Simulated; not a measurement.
Results of dielectric-dependent PBE hybrid (plane waves, PAW) for chalcopyrite CuGaSe2.

Settings: plane-wave cutoff 460 eV, 6×6×6 k mesh, Fermi–Dirac smearing 0.01 eV, no spin polarisation, exact-exchange fraction 0.086 as found, scalar-relativistic PAW data made under PBE.

Cell (measured lattice):

CuGaSe$_{2}$ is taken in the tetragonal space group I-42d (No. 122), the chalcopyrite structure, Pearson symbol tI16. Conventional cell: a = 5.619 Å, b = 5.619 Å, c = 11.026 Å, α = 90.00°, β = 90.00°, γ = 90.00°. Ga on 4b is coordinated by 4 Se at 2.416 Å (tetrahedral). Cu on 4a is coordinated by 4 Se at 2.420 Å (tetrahedral). Se on 8d has 2 Ga at 2.416 Å and 2 Cu at 2.420 Å (tetrahedral). (Neighbours: up to the widest gap in distance over summed covalent radii, below 1.35, at either atom; cation-cation and far metal-metal contacts left out.)
(The calculation used a cell of 8 atoms; values per cell refer to that cell.)

What does this level give for the band gap?


band gap: 0.82 eV (on the SCF k mesh) (direct)

Measured, for comparison: band gap 1.67 eV (temperature not stated, not corrected to a static lattice, direct or pseudo-direct at Γ; as tabulated in Ghosh et al. (2024), arXiv:2401.16805).

Note: cell and atoms aren't relaxed at this level (largest force component 0.25 eV/Å, pressure 2.2 GPa).

Spin–orbit coupling is not included.

Computed values are for the static lattice.

The program is an electronic-structure code.
